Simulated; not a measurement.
**P₂H₃+ (triplet): one geometry, many settings**

What do other methods and options give for P₂H₃+ (triplet) at this geometry, and how long do they take?

Computed with an electronic-structure code, Gaussian basis. Level: the settings change from run to run.

25 further runs of the same task are left out: 11 that didn't finish, 14 set aside as unsound or not needed.

### Step 1. What is computed

The geometry is a PBE0/def2-TZVP stationary point (not a proven minimum) of the parent state, kept for this charge and spin.

5 atoms, charge 1, spin multiplicity 3.

Atoms are counted from 1 here; the program's logs count them from 0.

Bond lengths: P1–P2 2.172 Å, P1–H3 1.420 Å, P1–H4 1.417 Å, P2–H5 1.425 Å. Angles: P2–P1–H3 99.9°, P2–P1–H4 97.1°, H3–P1–H4 95.4°, P1–P2–H5 91.8°.

### Step 2. MRCISD+Q(4,3)/STO-3G

Contents of in.yaml:

```yaml
crystal:
  periodic: [false, false, false]
  atoms:
    - {symbol: P, position_ang: [0.093115, 0.049154, 1.058475]}
    - {symbol: P, position_ang: [-0.044225, -0.081602, -1.105068]}
    - {symbol: H, position_ang: [-1.047425, 0.851426, 1.327277]}
    - {symbol: H, position_ang: [-0.541730, -1.184578, 1.348326]}
    - {symbol: H, position_ang: [0.086751, 1.330267, -1.243818]}
basis:
  gaussian: {orbitals: STO-3G}
total_charge: 1
magnetization: {spin_polarized: false, initial_magnetization: 2}
correlation: {method: fic_mrcisd_q, electrons: all, active_space: {window: {electrons: 4, orbitals: 3}}}
scf: {lower_state_search: full}
```

On the command line:

```console
$ dft run in.yaml --threads 1 --pin off --events-out ev --progress --plain --max-ram 2393MiB
```

Output (excerpt; [...] marks lines left out):

```text
Functional definition: HF
  name "HF"
  cite "Fock, Z. Phys. 61, 126 (1930) doi:10.1007/BF01340294"
  parent pbe
[...]
229 factors; integrals over basis functions are off by at most 3.1e-5 eV
[...]
mean field -18376.36514062 eV, -675.3189629700 hartree, gradient 5.7e-6 eV, S^2 2.000000; 5 other end points of the search recorded, 0 dependent functions left out
reference -18376.36514062 eV, -675.3189629700 hartree; 17, 15 occupied and 4, 6 virtual orbitals, 229 factors
state -18376.36514062 eV, -675.3189629700 hartree
contracted CI cycle   1: correlation 0.00000000 eV, 0.0000000000 hartree, residual 1.04e1 eV
contracted CI cycle   2: correlation -2.37714494 eV, -0.0873584653 hartree, residual 2.71e0 eV
contracted CI cycle   3: correlation -2.49649248 eV, -0.0917444066 hartree, residual 6.30e-1 eV
contracted CI cycle   4: correlation -2.50360144 eV, -0.0920056560 hartree, residual 1.85e-1 eV
contracted CI cycle   5: correlation -2.50426388 eV, -0.0920300002 hartree, residual 5.21e-2 eV
contracted CI cycle   6: correlation -2.50433866 eV, -0.0920327483 hartree, residual 2.09e-2 eV
contracted CI cycle   7: correlation -2.50435039 eV, -0.0920331794 hartree, residual 9.41e-3 eV
contracted CI cycle   8: correlation -2.50435190 eV, -0.0920332347 hartree, residual 2.91e-3 eV
contracted CI cycle   9: correlation -2.50435206 eV, -0.0920332405 hartree, residual 1.00e-3 eV
state -18376.36514062 eV, -675.3189629700 hartree; corrected -18379.06930477 eV, -675.4183391698 hartree
WARN: 1 active orbitals are nearly empty or full. The corrections depend on them more than the energy does, and are more stable in an active space without them
Total energy: -18379.06930477 eV, -675.4183391698 hartree
```

Wall time 2.1 s (1 thread of Intel Xeon at 2.50GHz, shared host).

From the report: 9 determinants; active occupations 2.00, 1.00, 1.00. The report marks this result as in doubt.

### Step 3. CCSD on ROHF/6-31G

Edit in.yaml of step 2 so:

```diff
@@ -9,6 +9,6 @@
 basis:
-  gaussian: {orbitals: STO-3G}
+  gaussian: {orbitals: 6-31G}
 total_charge: 1
 magnetization: {spin_polarized: false, initial_magnetization: 2}
-correlation: {method: fic_mrcisd_q, electrons: all, active_space: {window: {electrons: 4, orbitals: 3}}}
-scf: {lower_state_search: full}
+hamiltonian: {pseudopotentials: {relativity: scalar}}
+correlation: {method: ccsd, electrons: all}
```

Same command.

Output (excerpt; [...] marks lines left out):

```text
Functional definition: HF
  name "HF"
  cite "Fock, Z. Phys. 61, 126 (1930) doi:10.1007/BF01340294"
  parent pbe
[...]
382 factors; integrals over basis functions are off by at most 2.5e-4 eV
[...]
mean field -18618.16516797 eV, -684.2049500773 hartree, gradient 2.7e-6 eV, S^2 2.000000; 3 other end points of the search recorded, 0 dependent functions left out
[...]
reference -18618.16516797 eV, -684.2049500773 hartree; 17, 15 occupied and 15, 17 virtual orbitals, 382 factors
second order -2.74777147 eV of doubles, -0.06149823 eV of singles
cycle   1  -3.33574251 eV  change   -5.2e-1 eV  update   7.7e-2
[...]
cycle  12  -3.71084753 eV  change   -3.0e-6 eV  update   2.0e-5
Total energy: -18621.87601550 eV, -684.3413212088 hartree
Relativity: scalar
```

Wall time 5 s (1 thread of Intel Xeon at 2.50GHz, shared host).

From the report: correlation -3.7108 eV; T1 0.032; largest double amplitude 0.08.

### Step 4. NEVPT4(SD)(6,5)/STO-3G

Edit in.yaml of step 3 so:

```diff
@@ -9,6 +9,6 @@
 basis:
-  gaussian: {orbitals: 6-31G}
+  gaussian: {orbitals: STO-3G}
 total_charge: 1
 magnetization: {spin_polarized: false, initial_magnetization: 2}
-hamiltonian: {pseudopotentials: {relativity: scalar}}
-correlation: {method: ccsd, electrons: all}
+correlation: {method: fic_nevpt4_sd, electrons: valence, active_space: {window: {electrons: 6, orbitals: 5}}}
+scf: {lower_state_search: off}
```

Same command.

Output (excerpt; [...] marks lines left out):

```text
Functional definition: HF
  name "HF"
  cite "Fock, Z. Phys. 61, 126 (1930) doi:10.1007/BF01340294"
  parent pbe
[...]
229 factors; integrals over basis functions are off by at most 3.1e-5 eV
[...]
mean field -18376.36514062 eV, -675.3189629700 hartree, gradient 5.7e-6 eV, S^2 2.000000; 0 other end points of the search recorded, 0 dependent functions left out
reference -18376.36514062 eV, -675.3189629700 hartree; 17, 15 occupied and 4, 6 virtual orbitals, 229 factors
state -18377.07360322 eV, -675.3449984904 hartree
state -18377.07360322 eV, -675.3449984904 hartree; corrected -18378.94497782 eV, -675.4137702387 hartree
Total energy: -18378.94497782 eV, -675.4137702387 hartree
Checks for a lower state left out: stability, starts, cluster_reference, orbital_swaps, neighbouring_geometries, increment
```

Run time: 0.99 s. Hardware: 1 thread of Intel Xeon at 2.50GHz, shared host.

From the report: 100 determinants; active occupations 1.98, 1.96, 1.01, 1.00, 0.05.

### Step 5. MP2 on ROHF/6-31G*

Edit in.yaml of step 4 so:

```diff
@@ -9,6 +9,5 @@
 basis:
-  gaussian: {orbitals: STO-3G}
+  gaussian: {orbitals: "6-31G*"}
 total_charge: 1
 magnetization: {spin_polarized: false, initial_magnetization: 2}
-correlation: {method: fic_nevpt4_sd, electrons: valence, active_space: {window: {electrons: 6, orbitals: 5}}}
-scf: {lower_state_search: off}
+correlation: {method: mp2, electrons: all}
```

The command is unchanged.

Output:

```text
Functional definition: HF
  name "HF"
  cite "Fock, Z. Phys. 61, 126 (1930) doi:10.1007/BF01340294"
  parent pbe
  exchange = exact_x
  correlation = 0
426 factors; integrals over basis functions are off by at most 9.9e-4 eV
mean field evaluation 1: about -18579.6732 eV, gradient 1.1e1 eV
mean field evaluation 2: about -18579.7195 eV, gradient 1.1e1 eV
mean field evaluation 4: about -18580.5536 eV, gradient 1.2e0 eV
mean field evaluation 8: about -18580.5877 eV, gradient 6.0e-1 eV
mean field evaluation 16: about -18580.6521 eV, gradient 8.1e-2 eV
mean field -18580.65248302 eV, -682.8263843324 hartree, gradient 8.9e-6 eV, S^2 2.000000; 2 other end points of the search recorded, 0 dependent functions left out
mean field evaluation 32: about -18579.7410 eV, gradient 9.1e0 eV
reference -18580.65248302 eV, -682.8263843324 hartree; 17, 15 occupied and 27, 29 virtual orbitals, 426 factors
second order -5.27564658 eV of doubles, -0.12012566 eV of singles
Total energy: -18586.04825526 eV, -683.0246753047 hartree
```

Run time: 3.4 s. Hardware: 1 thread of Intel Xeon at 2.50GHz, shared host.

### Step 6. BCCD/def2-SVP

Edit in.yaml of step 5 so:

```diff
@@ -9,5 +9,6 @@
 basis:
-  gaussian: {orbitals: "6-31G*"}
+  gaussian: {orbitals: def2-SVP}
 total_charge: 1
 magnetization: {spin_polarized: false, initial_magnetization: 2}
-correlation: {method: mp2, electrons: all}
+hamiltonian: {xc: {name: B3LYP}, pseudopotentials: {relativity: scalar}}
+correlation: {method: bccd, electrons: outside_noble_gas}
```

Same command.

Output (excerpt; [...] marks lines left out):

```text
Functional definition: B3LYP
  name "B3LYP"
  cite "Stephens, Devlin, Chabalowski & Frisch, J. Phys. Chem. 98, 11623 (1994) doi:10.1021/j100096a001"
  cite "Becke, Phys. Rev. A 38, 3098 (1988) doi:10.1103/PhysRevA.38.3098"
  cite "Lee, Yang & Parr, Phys. Rev. B 37, 785 (1988) doi:10.1103/PhysRevB.37.785"
  cite "Vosko, Wilk & Nusair, Can. J. Phys. 58, 1200 (1980) doi:10.1139/p80-159"
[...]
475 factors; integrals over basis functions are off by at most 1.3e-3 eV
[...]
mean field -18650.66262578 eV, -685.3992096242 hartree, gradient 3.1e-6 eV, S^2 2.000000; 0 other end points of the search recorded, 0 dependent functions left out
[...]
10 core orbitals not correlated: weight in the atoms' cores, before any rotation towards them, 1.000 or more for the frozen orbitals, at most 0.000 for the correlated occupied ones
reference -18615.32066004 eV, -684.1004163390 hartree; 7, 5 occupied and 34, 36 virtual orbitals, 475 factors
second order -5.90381122 eV of doubles, -0.34593542 eV of singles
cycle   1  -6.85471803 eV  change   -6.1e-1 eV  update   6.9e-2
[...]
cycle  12  -7.13248012 eV  change    8.8e-6 eV  update   1.2e-5
Total energy: -18622.45314017 eV, -684.3625301490 hartree
Relativity: scalar
```

Run time: 9 s. Hardware: 1 thread of Intel Xeon at 2.50GHz, shared host.

From the report: correlation -7.1325 eV; largest double amplitude 0.06.

### Step 7. CCSD on ROHF/cc-pVDZ

Edit in.yaml of step 6 so:

```diff
@@ -9,6 +9,9 @@
 basis:
-  gaussian: {orbitals: def2-SVP}
+  gaussian: {orbitals: cc-pVDZ, fitting: {mean_field: def2-universal-jkfit}}
 total_charge: 1
 magnetization: {spin_polarized: false, initial_magnetization: 2}
-hamiltonian: {xc: {name: B3LYP}, pseudopotentials: {relativity: scalar}}
-correlation: {method: bccd, electrons: outside_noble_gas}
+hamiltonian: {pseudopotentials: {relativity: scalar}}
+correlation: {method: ccsd, electrons: outside_noble_gas, diis_vectors: 1}
+accuracy: high
+scf: {lower_state_search: off}
+output: {forces: true}
```

Same command.

Output (excerpt; [...] marks lines left out):

```text
Functional definition: HF
  name "HF"
  cite "Fock, Z. Phys. 61, 126 (1930) doi:10.1007/BF01340294"
  parent pbe
[...]
310 factors; integrals over basis functions are off by at most 4.0e-1 eV
[...]
mean field -18621.54535164 eV, -684.3291695360 hartree, gradient 1.0e-8 eV, S^2 2.000000; 0 other end points of the search recorded, 0 dependent functions left out
10 core orbitals not correlated: weight in the atoms' cores, before any rotation towards them, 1.000 or more for the frozen orbitals, at most 0.000 for the correlated occupied ones
reference -18621.54535164 eV, -684.3291695360 hartree; 7, 5 occupied and 34, 36 virtual orbitals, 310 factors
second order -5.50996699 eV of doubles, -0.12463394 eV of singles
cycle   1  -6.44969920 eV  change   -8.1e-1 eV  update   8.1e-2
[...]
cycle  53  -6.84633045 eV  change   1.8e-10 eV  update   1.0e-9
[...]
Total energy: -18628.39168209 eV, -684.5807675393 hartree
Relativity: scalar
Atom 0 at     0.093115     0.049154     1.058475 Å, force    -0.557333    -0.557764     0.809046 eV/Å
Atom 1 at    -0.044225    -0.081602    -1.105068 Å, force    -0.088447     0.536304    -0.940856 eV/Å
Atom 2 at    -1.047425     0.851426     1.327277 Å, force    -0.041423     0.193875     0.090472 eV/Å
Atom 3 at    -0.541730    -1.184578     1.348326 Å, force     0.402894    -0.221459     0.609926 eV/Å
Atom 4 at     0.086751     1.330267    -1.243818 Å, force     0.284309     0.049043    -0.568588 eV/Å
Dipole moment:    -0.061056     0.075678     0.150564 e Å
Checks for a lower state left out: starts, cluster_reference, orbital_swaps, neighbouring_geometries, increment
```

Run time: 15 s. Hardware: 1 thread of Intel Xeon at 2.50GHz, shared host.

From the report: correlation -6.8463 eV; T1 0.050; largest double amplitude 0.06.

### Step 8. CCSDT(Q)/STO-3G

Contents of in.yaml:

```yaml
crystal:
  periodic: [false, false, false]
  atoms:
    - {symbol: P, position_ang: [0.093115, 0.049154, 1.058475]}
    - {symbol: P, position_ang: [-0.044225, -0.081602, -1.105068]}
    - {symbol: H, position_ang: [-1.047425, 0.851426, 1.327277]}
    - {symbol: H, position_ang: [-0.541730, -1.184578, 1.348326]}
    - {symbol: H, position_ang: [0.086751, 1.330267, -1.243818]}
basis:
  gaussian: {orbitals: STO-3G, fitting: {mean_field: def2-universal-jkfit}}
total_charge: 1
magnetization: {spin_polarized: true, initial_magnetization: 2}
hamiltonian: {xc: {name: PBE0}}
correlation: {method: ccsdt_q, electrons: outside_noble_gas}
accuracy: high
```

The command is unchanged.

Output (excerpt; [...] marks lines left out):

```text
Functional definition: PBE0
  name "PBE0"
  cite "Adamo & Barone, J. Chem. Phys. 110, 6158 (1999) doi:10.1063/1.478522"
  cite "Perdew, Burke & Ernzerhof, Phys. Rev. Lett. 77, 3865 (1996) doi:10.1103/PhysRevLett.77.3865"
  parent pbe
[...]
310 factors; integrals over basis functions are off by at most 8.1e-3 eV
[...]
mean field -18401.01968765 eV, -676.2250008621 hartree, gradient 2.2e-8 eV, S^2 2.008902; 0 other end points of the search recorded, 0 dependent functions left out
10 core orbitals not correlated: weight in the atoms' cores, before any rotation towards them, 1.000 or more for the frozen orbitals, at most 0.000 for the correlated occupied ones
reference -18376.25478253 eV, -675.3149073850 hartree; 7, 5 occupied and 4, 6 virtual orbitals, 310 factors
second order -1.83308751 eV of doubles, -0.11666182 eV of singles
cycle   1  -2.42609469 eV  change   -4.8e-1 eV  update   6.4e-2
[...]
cycle  27  -2.75137611 eV  change    1.0e-9 eV  update   1.3e-9
perturbative correction -0.00228825 eV, -0.0000840917 hartree
Total energy: -18379.00844689 eV, -675.4161026839 hartree
```

Run time: 7.5 s. Hardware: 1 thread of Intel Xeon at 2.50GHz, shared host.

From the report: ⟨S²⟩ of the determinant 2.009 (pure triplet: 2.00); correlation -2.7537 eV; T1 0.015; largest double amplitude 0.10. The orbitals are Kohn-Sham ones, so correlation energy and T1 don't compare with those on Hartree-Fock orbitals.

### Step 9. CASSCF(6,4)/cc-pVDZ

Contents of in.yaml:

```yaml
crystal:
  periodic: [false, false, false]
  atoms:
    - {symbol: P, position_ang: [0.093115, 0.049154, 1.058475]}
    - {symbol: P, position_ang: [-0.044225, -0.081602, -1.105068]}
    - {symbol: H, position_ang: [-1.047425, 0.851426, 1.327277]}
    - {symbol: H, position_ang: [-0.541730, -1.184578, 1.348326]}
    - {symbol: H, position_ang: [0.086751, 1.330267, -1.243818]}
basis:
  gaussian: {orbitals: cc-pVDZ}
total_charge: 1
magnetization: {spin_polarized: false, initial_magnetization: 2}
correlation: {active_space: {window: {electrons: 6, orbitals: 4}, states: [{multiplicity: 3, weights: [1, 1, 1, 1]}], root: 1}}
scf: {lower_state_search: off}
output: {forces: true}
```

The command is unchanged.

Output (excerpt; [...] marks lines left out):

```text
Functional definition: HF
  name "HF"
  cite "Fock, Z. Phys. 61, 126 (1930) doi:10.1007/BF01340294"
  parent pbe
[...]
986 factors; integrals over basis functions are off by at most 1.8e-7 eV
[...]
mean field -18581.86347679 eV, -682.8708875325 hartree, gradient 1.7e-6 eV, S^2 2.000000; 0 other end points of the search recorded, 0 dependent functions left out
reference -18581.86347679 eV, -682.8708875325 hartree; 17, 15 occupied and 34, 36 virtual orbitals, 986 factors
state -18581.69157709 eV, -682.8645703352 hartree
state -18579.74969784 eV, -682.7932075891 hartree
state -18578.42610699 eV, -682.7445665223 hartree
state -18577.19743618 eV, -682.6994137028 hartree
[...]
Total energy: -18579.74969784 eV, -682.7932075891 hartree
Atom 0 at     0.093115     0.049154     1.058475 Å, force    -1.814454    -1.895954     0.445435 eV/Å
Atom 1 at    -0.044225    -0.081602    -1.105068 Å, force     0.976922     1.048897     0.258963 eV/Å
Atom 2 at    -1.047425     0.851426     1.327277 Å, force     0.668358     1.080177     0.103190 eV/Å
Atom 3 at    -0.541730    -1.184578     1.348326 Å, force     0.787296    -0.031548     0.214073 eV/Å
Atom 4 at     0.086751     1.330267    -1.243818 Å, force    -0.618122    -0.201572    -1.021661 eV/Å
Dipole moment:    -0.215151     0.118384     0.099630 e Å
Checks for a lower state left out: stability, starts, cluster_reference, orbital_swaps, neighbouring_geometries, increment
```

Wall time 6.5 s (1 thread of Intel Xeon at 2.50GHz, shared host).

From the report: 16 determinants; active occupations (of the averaged states) 1.75, 1.50, 1.50, 1.25.

### Step 10. BCCD on UHF/cc-pVDZ

Edit in.yaml of step 9 so:

```diff
@@ -11,5 +11,4 @@
 total_charge: 1
-magnetization: {spin_polarized: false, initial_magnetization: 2}
-correlation: {active_space: {window: {electrons: 6, orbitals: 4}, states: [{multiplicity: 3, weights: [1, 1, 1, 1]}], root: 1}}
-scf: {lower_state_search: off}
-output: {forces: true}
+magnetization: {spin_polarized: true, initial_magnetization: 2}
+correlation: {method: bccd, electrons: outside_noble_gas, diis_vectors: 12}
+accuracy: high
```

Same command.

Output (excerpt; [...] marks lines left out):

```text
Functional definition: HF
  name "HF"
  cite "Fock, Z. Phys. 61, 126 (1930) doi:10.1007/BF01340294"
  parent pbe
[...]
1147 factors; integrals over basis functions are off by at most 3.5e-9 eV
[...]
mean field -18582.11294442 eV, -682.8800552989 hartree, gradient 2.1e-8 eV, S^2 2.051352; 5 other end points of the search recorded, 0 dependent functions left out
determinant -18582.11294442 eV, -682.8800552989 hartree, with singles and doubles -18588.71552743 eV, -683.1226957492 hartree
determinant -18580.08322724 eV, -682.8054645682 hartree, with singles and doubles -18587.02765716 eV, -683.0606676606 hartree
determinant -18578.89788602 eV, -682.7619040820 hartree, with singles and doubles -18585.82584957 eV, -683.0165020465 hartree
10 core orbitals not correlated: weight in the atoms' cores, before any rotation towards them, 1.000 or more for the frozen orbitals, at most 0.000 for the correlated occupied ones
reference -18582.11294442 eV, -682.8800552989 hartree; 7, 5 occupied and 34, 36 virtual orbitals, 1147 factors
second order -5.40400897 eV of doubles, -0.00000000 eV of singles
cycle   1  -6.59493036 eV  change    7.7e-3 eV  update   9.1e-3
[...]
cycle  27  -6.59347397 eV  change   5.3e-10 eV  update   1.0e-9
Total energy: -18588.70641839 eV, -683.1223609982 hartree
```

Wall time 28 s (1 thread of Intel Xeon at 2.50GHz, shared host); peak memory 0.25 GiB.

From the report: ⟨S²⟩ of the determinant 2.051 (pure triplet: 2.00); correlation -6.5935 eV; largest double amplitude 0.06.

### Step 11. All runs side by side

Where basis and cores are those of an earlier UCCSDT(Q)/cc-pVDZ run (-18588.9864 eV), and the state is the same kind, the miss against it is given. † marks a result that the program doubts.

```
                                             level         correlated  functions  energy (eV)  from UCCSDT(Q) (meV)    time
                            MRCISD+Q(4,3)/STO-3G †                all         21  -18379.0693                         2.1 s
               CCSD on ROHF/6-31G (relativity set)                all         32  -18621.8760                           5 s
                            NEVPT4(SD)(6,5)/STO-3G            valence         21  -18378.9450                        0.99 s
                                MP2 on ROHF/6-31G*                all         44  -18586.0483                         3.4 s
 BCCD/def2-SVP (on B3LYP orbitals, relativity set)  outside noble gas         51  -18622.4531                           9 s
             CCSD on ROHF/cc-pVDZ (relativity set)  outside noble gas         51  -18628.3917                          15 s
                CCSDT(Q)/STO-3G (on PBE0 orbitals)  outside noble gas         21  -18379.0084                         7.5 s
CASSCF(6,4)/cc-pVDZ (excited root 1 of an average)                            51  -18579.7497                         6.5 s
                               BCCD on UHF/cc-pVDZ  outside noble gas         51  -18588.7064                 280.0    28 s
```

### Step 12. Summary of results

| quantity | value |
| --- | --- |
| runs | 9 |
| quickest | NEVPT4(SD)(6,5)/STO-3G, 0.99 s |
| slowest | BCCD on UHF/cc-pVDZ, 28 s |

**Reading.** Total energies in different bases, with other cores or another treatment of relativity can't be set against each other. BCCD on UHF/cc-pVDZ took 28 times as long as NEVPT4(SD)(6,5)/STO-3G; the jobs differ in more than the method.
